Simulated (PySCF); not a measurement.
# One shape, several levels: [H2PO2]− (SMILES O=[PH2][O-])

Wanted: a comparison of 6 runs (B2PLYP/STO-3G, PBE/STO-3G, PBE0/STO-3G, UMP2/STO-3G, QCISD(T)/STO-3G, UCCSD(T)/STO-3G) of [H2PO2]−. 

The results are computed with PySCF 2.14.0.

7 further runs of the same task are left out: 7 set aside as unsound or not needed.

## 1. The molecule

[H2PO2]− has 5 atoms, charge -1, and is taken as a singlet. As SMILES, `O=[PH2][O-]`. The P2–H5 distance was set to 1.694 Å, away from the relaxed value.

Bond lengths: O1–P2 1.478 Å, P2–O3 1.478 Å, P2–H4 1.412 Å. Angles: O1–P2–O3 118.5°, O1–P2–H4 110.1°, O3–P2–H4 110.1°.

## 2. The energy at B2PLYP/STO-3G (run 1)

The input, geometry.xyz:

```xyz
5

O     -0.655369     0.195127     1.495555
P     -0.061629    -0.252343     0.217765
O      1.001511    -1.279073     0.256055
H     -1.079089    -0.640723    -0.680575
H      0.452100     1.085290    -0.686190
```

The input, run.py:

```python
from pyscf import gto, dft, mp

system = gto.Mole()
system.atom = 'geometry.xyz'
system.basis = 'sto-3g'
system.max_memory = 1860
system.verbose = 3
system.charge = -1
system.build()

ks = dft.RKS(system, xc='0.53*HF + 0.47*B88, 0.73*LYP')
ks.conv_tol = 1e-10
ks.grids.level = 5
ks.kernel()
if not ks.converged:
    ks = ks.newton().run(ks.mo_coeff, ks.mo_occ)

pt = mp.MP2(ks, frozen=7).run()
energy = ks.e_tot + 0.27 * pt.e_corr
print('PT2 part  %.8f' % (0.27 * pt.e_corr))
print(f'total energy: {energy:.8f} hartree')
```

On the command line:

```sh
OMP_NUM_THREADS=1 python run.py
```

What it wrote:

```text
converged SCF energy = -486.291658601797
E(RMP2) = -486.478624059472  E_corr = -0.186965457675215
E(SCS-RMP2) = -486.479655625831  E_corr = -0.187997024034446
PT2 part  -0.05048067
total energy: -486.34213928 hartree
```

It took 3.9 s on 1 thread of Arm Neoverse V1, shared host; peak memory 0.2 GiB.

## 3. A single-point energy at PBE/STO-3G (run 2)

The input, run.py:

```python
from pyscf import gto, dft

mol = gto.Mole()
mol.atom = '''
O     -1.238468     0.368737     2.826189
P     -0.116462    -0.476859     0.411516
O      1.892582    -2.417098     0.483874
H     -2.039183    -1.210791    -1.286100
H      0.854345     2.050901    -1.296711
'''
mol.spin = 0
mol.basis = 'sto-3g'
mol.verbose = 4
mol.unit = 'bohr'
mol.charge = -1
mol.max_memory = 1860
mol.build()

myscf = dft.RKS(mol)
myscf.xc = 'pbe'
myscf.grids.level = 5
myscf.conv_tol = 1e-10
myscf.kernel()
if not myscf.converged:
    myscf = myscf.newton().run(myscf.mo_coeff, myscf.mo_occ)

e_final = myscf.e_tot
print('E = %.10f Eh' % e_final)
```

On the command line:

```sh
OMP_NUM_THREADS=1 python run.py
```

What it wrote:

```text
PySCF version 2.14.0

[INPUT] num. atoms = 5
[INPUT] num. electrons = 34
[INPUT] charge = -1
[INPUT] spin (= nelec alpha-beta = 2S) = 0
[INPUT] symmetry False subgroup None
[INPUT] Mole.unit = bohr
[INPUT] Symbol           X                Y                Z      unit          X                Y                Z       unit  Magmom
[INPUT]  1 O     -0.655369042054   0.195127217223   1.495554812553 AA   -1.238468000000   0.368737000000   2.826189000000 Bohr   0.0
[INPUT]  2 P     -0.061629036338  -0.252342915622   0.217764889129 AA   -0.116462000000  -0.476859000000   0.411516000000 Bohr   0.0
[INPUT]  3 O      1.001511264197  -1.279073178160   0.256055093757 AA    1.892582000000  -2.417098000000   0.483874000000 Bohr   0.0
[INPUT]  4 H     -1.079089172495  -0.640723004387  -0.680574810964 AA   -2.039183000000  -1.210791000000  -1.286100000000 Bohr   0.0
[INPUT]  5 H      0.452099904263   1.085290071053  -0.686189910349 AA    0.854345000000   2.050901000000  -1.296711000000 Bohr   0.0

nuclear repulsion = 116.597217947487
number of shells = 13
number of NR pGTOs = 63
number of NR cGTOs = 21
basis = sto-3g
ecp = {}

******** <class 'pyscf.dft.rks.RKS'> ********
method = RKS
initial guess = minao
damping factor = 0
level_shift factor = 0
DIIS = <class 'pyscf.scf.diis.CDIIS'>
diis_start_cycle = 1
diis_space = 8
diis_damp = 0
SCF conv_tol = 1e-10
SCF conv_tol_grad = None
SCF max_cycles = 50
direct_scf = True
direct_scf_tol = 1e-13
XC library pyscf.dft.libxc version 7.0.0
    S. Lehtola, C. Steigemann, M. J.T. Oliveira, and M. A.L. Marques.,  SoftwareX 7, 1–5 (2018)
XC functionals = pbe
    J. P. Perdew, K. Burke, and M. Ernzerhof.,  Phys. Rev. Lett. 77, 3865 (1996)
    J. P. Perdew, K. Burke, and M. Ernzerhof.,  Phys. Rev. Lett. 78, 1396 (1997)
    J. P. Perdew, K. Burke, and M. Ernzerhof.,  Phys. Rev. Lett. 77, 3865 (1996)
    J. P. Perdew, K. Burke, and M. Ernzerhof.,  Phys. Rev. Lett. 78, 1396 (1997)
radial grids:
    Treutler-Ahlrichs [JCP 102, 346 (1995); DOI:10.1063/1.469408] (M4) radial grids

becke partition: Becke, JCP 88, 2547 (1988); DOI:10.1063/1.454033
pruning grids: <function nwchem_prune>
grids dens level: 5
symmetrized grids: False
atomic radii adjust function: <function treutler_atomic_radii_adjust>
small_rho_cutoff = 0
Set gradient conv threshold to 1e-05
Initial guess from minao.
tot grids = 176624
init E= -487.037618292367
  HOMO = -0.274771751406995  LUMO = 0.0553619223926137  gap/eV = 8.98339
cycle= 1 E= -485.990890099912  delta_E= 1.05  |g|= 0.946  |ddm|= 3.03
  HOMO = 0.526639110155851  LUMO = 0.565293902069923  gap/eV = 1.05185
cycle= 2 E= -483.769986105704  delta_E= 2.22  |g|= 2.33  |ddm|= 6.46
  HOMO = 0.252255186024197  LUMO = 0.483384832495484  gap/eV = 6.28936
cycle= 3 E= -486.384720534369  delta_E= -2.61  |g|= 0.164  |ddm|=  5.4
  HOMO = 0.27750801004981  LUMO = 0.47276365389096  gap/eV = 5.31318
cycle= 4 E= -486.395966620546  delta_E= -0.0112  |g|= 0.0635  |ddm|= 0.506
  HOMO = 0.265765931362088  LUMO = 0.469127961175278  gap/eV = 5.53376
cycle= 5 E= -486.397688864024  delta_E= -0.00172  |g|= 0.0285  |ddm|= 0.199
  HOMO = 0.267427104874299  LUMO = 0.467253556797002  gap/eV = 5.43755
cycle= 6 E= -486.398072127195  delta_E= -0.000383  |g|= 0.00981  |ddm|= 0.0618
  HOMO = 0.268209923221502  LUMO = 0.467486488112487  gap/eV = 5.42259
cycle= 7 E= -486.398091634548  delta_E= -1.95e-05  |g|= 0.00756  |ddm|= 0.0201
  HOMO = 0.268408120780495  LUMO = 0.467583424210225  gap/eV = 5.41984
cycle= 8 E= -486.398109004033  delta_E= -1.74e-05  |g|= 0.00243  |ddm|= 0.011
  HOMO = 0.268673749233171  LUMO = 0.467465749700018  gap/eV = 5.40941
cycle= 9 E= -486.398111559039  delta_E= -2.56e-06  |g|= 6.95e-05  |ddm|= 0.0049
  HOMO = 0.268682889128907  LUMO = 0.467468411000077  gap/eV = 5.40923
cycle= 10 E= -486.398111560942  delta_E= -1.9e-09  |g|= 9.3e-06  |ddm|= 0.000131
  HOMO = 0.268684143048692  LUMO = 0.467468039775538  gap/eV = 5.40919
cycle= 11 E= -486.398111560978  delta_E= -3.63e-11  |g|= 9.79e-08  |ddm|= 1.86e-05
  HOMO = 0.268684125823314  LUMO = 0.467468069948489  gap/eV = 5.40919
Extra cycle  E= -486.398111560978  delta_E= 3.41e-13  |g|= 1.81e-07  |ddm|= 7.21e-07
converged SCF energy = -486.398111560978
E = -486.3981115610 Eh
```

Run time: 3.9 s. Hardware: 1 thread of Arm Neoverse V1, shared host; peak memory 0.21 GiB.

## 4. A single-point energy at PBE0/STO-3G (run 3)

The input, input.py:

```python
from pyscf import gto, dft

system = gto.M(
    atom=[
    ('O', (-0.655369, 0.195127, 1.495555)),
    ('P', (-0.061629, -0.252343, 0.217765)),
    ('O', (1.001511, -1.279073, 0.256055)),
    ('H', (-1.079089, -0.640723, -0.680575)),
    ('H', (0.452100, 1.085290, -0.686190)),
],
    verbose=4,
    basis='sto-3g',
    max_memory=1860,
    charge=-1,
)

mf = dft.RKS(system, xc='pbe0')
mf.grids.level = 5
mf.conv_tol = 1e-10
mf.kernel()
if not mf.converged:
    mf = mf.newton().run(mf.mo_coeff, mf.mo_occ)

e_tot = mf.e_tot
print('E = %.10f Eh' % e_tot)
```

On the command line:

```sh
OMP_NUM_THREADS=1 python input.py
```

What it wrote:

```text
PySCF version 2.14.0

[INPUT] num. atoms = 5
[INPUT] num. electrons = 34
[INPUT] charge = -1
[INPUT] spin (= nelec alpha-beta = 2S) = 0
[INPUT] symmetry False subgroup None
[INPUT] Mole.unit = angstrom
[INPUT] Symbol           X                Y                Z      unit          X                Y                Z       unit  Magmom
[INPUT]  1 O     -0.655369000000   0.195127000000   1.495555000000 AA   -1.238467920530   0.368736589508   2.826189354224 Bohr   0.0
[INPUT]  2 P     -0.061629000000  -0.252343000000   0.217765000000 AA   -0.116461931331  -0.476859159451   0.411516209516 Bohr   0.0
[INPUT]  3 O      1.001511000000  -1.279073000000   0.256055000000 AA    1.892581500739  -2.417097663326   0.483873822826 Bohr   0.0
[INPUT]  4 H     -1.079089000000  -0.640723000000  -0.680575000000 AA   -2.039182674031  -1.210790991710  -1.286100357226 Bohr   0.0
[INPUT]  5 H      0.452100000000   1.085290000000  -0.686190000000 AA    0.854345180916   2.050900865729  -1.296711169415 Bohr   0.0

nuclear repulsion = 116.597229994568
number of shells = 13
number of NR pGTOs = 63
number of NR cGTOs = 21
basis = sto-3g
ecp = {}

******** <class 'pyscf.dft.rks.RKS'> ********
method = RKS
initial guess = minao
damping factor = 0
level_shift factor = 0
DIIS = <class 'pyscf.scf.diis.CDIIS'>
diis_start_cycle = 1
diis_space = 8
diis_damp = 0
SCF conv_tol = 1e-10
SCF conv_tol_grad = None
SCF max_cycles = 50
direct_scf = True
direct_scf_tol = 1e-13
XC library pyscf.dft.libxc version 7.0.0
    S. Lehtola, C. Steigemann, M. J.T. Oliveira, and M. A.L. Marques.,  SoftwareX 7, 1–5 (2018)
XC functionals = pbe0
radial grids:
    Treutler-Ahlrichs [JCP 102, 346 (1995); DOI:10.1063/1.469408] (M4) radial grids

becke partition: Becke, JCP 88, 2547 (1988); DOI:10.1063/1.454033
pruning grids: <function nwchem_prune>
grids dens level: 5
symmetrized grids: False
atomic radii adjust function: <function treutler_atomic_radii_adjust>
small_rho_cutoff = 0
Set gradient conv threshold to 1e-05
[... 1 set-up line as earlier in the session ...]
tot grids = 176624
init E= -487.047770449379
  HOMO = -0.28817701508149  LUMO = 0.0857064130690173  gap/eV = 10.17389
cycle= 1 E= -486.102644139713  delta_E= 0.945  |g|= 0.87  |ddm|= 3.01
  HOMO = 0.436800776660527  LUMO = 0.516216955419716  gap/eV = 2.16102
cycle= 2 E= -485.069045940871  delta_E= 1.03  |g|= 1.91  |ddm|= 5.07
  HOMO = 0.207596067604774  LUMO = 0.496912282148987  gap/eV = 7.87270
cycle= 3 E= -486.448987432361  delta_E= -1.38  |g|= 0.0495  |ddm|= 3.71
  HOMO = 0.211235791770275  LUMO = 0.499521285058236  gap/eV = 7.84465
cycle= 4 E= -486.449761992495  delta_E= -0.000775  |g|= 0.0294  |ddm|= 0.169
  HOMO = 0.203059281327096  LUMO = 0.499309182646935  gap/eV = 8.06137
cycle= 5 E= -486.45024186532  delta_E= -0.00048  |g|= 0.00288  |ddm|= 0.0763
  HOMO = 0.203342354164057  LUMO = 0.49883075948512  gap/eV = 8.04065
cycle= 6 E= -486.450246968278  delta_E= -5.1e-06  |g|= 0.00102  |ddm|= 0.0105
  HOMO = 0.203386926516244  LUMO = 0.498966012424121  gap/eV = 8.04312
cycle= 7 E= -486.450247276854  delta_E= -3.09e-07  |g|= 0.000729  |ddm|= 0.00289
  HOMO = 0.203398527070412  LUMO = 0.498996324039663  gap/eV = 8.04363
cycle= 8 E= -486.450247463399  delta_E= -1.87e-07  |g|= 5.82e-05  |ddm|= 0.00124
  HOMO = 0.20341139767798  LUMO = 0.498989740946357  gap/eV = 8.04310
cycle= 9 E= -486.450247465059  delta_E= -1.66e-09  |g|= 5.74e-06  |ddm|= 0.00015
  HOMO = 0.203412134783501  LUMO = 0.498989480010782  gap/eV = 8.04307
cycle= 10 E= -486.450247465077  delta_E= -1.83e-11  |g|= 3.3e-07  |ddm|= 1.56e-05
  HOMO = 0.203412008370692  LUMO = 0.498989508788643  gap/eV = 8.04307
Extra cycle  E= -486.450247465076  delta_E= 9.09e-13  |g|= 4.48e-07  |ddm|= 1.77e-06
converged SCF energy = -486.450247465076
E = -486.4502474651 Eh
```

Wall time 3.6 s (1 thread of Arm Neoverse V1, shared host); peak memory 0.2 GiB.

Runs 4 to 5 aren't shown in full; the table further down has their settings and results.

## 5. The energy at UCCSD(T)/STO-3G (run 6)

The input, job.py:

```python
from pyscf import gto, scf, cc

mol = gto.M(
    atom='''
O   -0.655369   0.195127   1.495555
P   -0.061629  -0.252343   0.217765
O    1.001511  -1.279073   0.256055
H   -1.079089  -0.640723  -0.680575
H    0.452100   1.085290  -0.686190
''',
    basis='sto-3g',
    spin=0,
    charge=-1,
    verbose=4,
    max_memory=1860,
)

calc0 = scf.UHF(mol)
calc0.conv_tol = 1e-10
calc0.kernel()
if not calc0.converged:
    calc0 = calc0.newton().run(calc0.mo_coeff, calc0.mo_occ)
for _ in range(3):
    mo, _, stable, _ = calc0.stability(return_status=True)
    if stable:
        break
    calc0.kernel(calc0.make_rdm1(mo, calc0.mo_occ))

mycc = cc.CCSD(calc0, frozen=7)
mycc.kernel()
e_t = mycc.ccsd_t()
energy = mycc.e_tot + e_t
print('E = %.10f Eh' % energy)
```

On the command line:

```sh
OMP_NUM_THREADS=1 python job.py
```

What it wrote:

```text
PySCF version 2.14.0

[INPUT] num. atoms = 5
[INPUT] num. electrons = 34
[INPUT] charge = -1
[INPUT] spin (= nelec alpha-beta = 2S) = 0
[INPUT] symmetry False subgroup None
[INPUT] Mole.unit = angstrom
[INPUT] Symbol           X                Y                Z      unit          X                Y                Z       unit  Magmom
[INPUT]  1 O     -0.655369000000   0.195127000000   1.495555000000 AA   -1.238467920530   0.368736589508   2.826189354224 Bohr   0.0
[INPUT]  2 P     -0.061629000000  -0.252343000000   0.217765000000 AA   -0.116461931331  -0.476859159451   0.411516209516 Bohr   0.0
[INPUT]  3 O      1.001511000000  -1.279073000000   0.256055000000 AA    1.892581500739  -2.417097663326   0.483873822826 Bohr   0.0
[INPUT]  4 H     -1.079089000000  -0.640723000000  -0.680575000000 AA   -2.039182674031  -1.210790991710  -1.286100357226 Bohr   0.0
[INPUT]  5 H      0.452100000000   1.085290000000  -0.686190000000 AA    0.854345180916   2.050900865729  -1.296711169415 Bohr   0.0

[... 84 lines left out ...]
converged SCF energy = -485.375627450133  <S^2> = 1.3042012e-11  2S+1 = 1
[... 14 lines left out ...]
Init t2, MP2 energy = -0.120946281246445
[... 14 lines left out ...]
UCCSD converged
[... 2 lines left out ...]
E = -485.5303527079 Eh
```

Wall time 1.2 s (1 thread of Arm Neoverse V1, shared host); peak memory 0.12 GiB.

## 6. Overview of the runs

```csv
run,level,frozen core orbitals,integration grid,energy (Eh),HOMO energy (eV),LUMO energy (eV),HOMO–LUMO gap (eV),wall time
1,B2PLYP/STO-3G,7,5,-486.342139,3.85,14.91,11.06,3.9 s
2,PBE/STO-3G,–,5,-486.398112,7.31,12.72,5.41,3.9 s
3,PBE0/STO-3G,–,5,-486.450247,5.54,13.58,8.04,3.6 s
4,UMP2/STO-3G,7,–,-485.496574,0.96,17.46,16.50,0.97 s
5,QCISD(T)/STO-3G,7,–,-485.532476,0.96,17.46,16.50,0.97 s
6,UCCSD(T)/STO-3G,7,–,-485.530353,0.96,17.46,16.50,1.2 s
```

## 7. Outcome

| quantity | value |
| --- | --- |
| run 6: total energy | -485.53035 Eh |
| run 6: HOMO energy (Hartree–Fock orbitals) | 0.96 eV |
| run 6: LUMO energy (Hartree–Fock orbitals) | 17.46 eV |
| run 6: HOMO–LUMO gap (to an unbound level, set by the basis) | 16.50 eV |
| run 6: correlation energy (7 core orbitals frozen) | -154.7 mEh |
| run 6: (T) correction | -11.40 mEh |
| run 6: T1 diagnostic | 0.022 |

Over runs 1, 2, 3 the HOMO–LUMO gap runs from 5.41 eV (PBE/STO-3G) to 11.06 eV (B2PLYP/STO-3G). The empty levels of an anion lie above zero and hang on the basis. A double hybrid's value is that of its SCF part. Totals of different functionals can't be ranked against each other. In runs 1, 2, 3, 4, 5, 6 the HOMO lies above zero, so the outermost electron may be held by the basis alone. In runs 1, 2, 3, 4, 5, 6 the basis is minimal, so the values are rough. All runs together took 15 s, the longest 3.9 s.
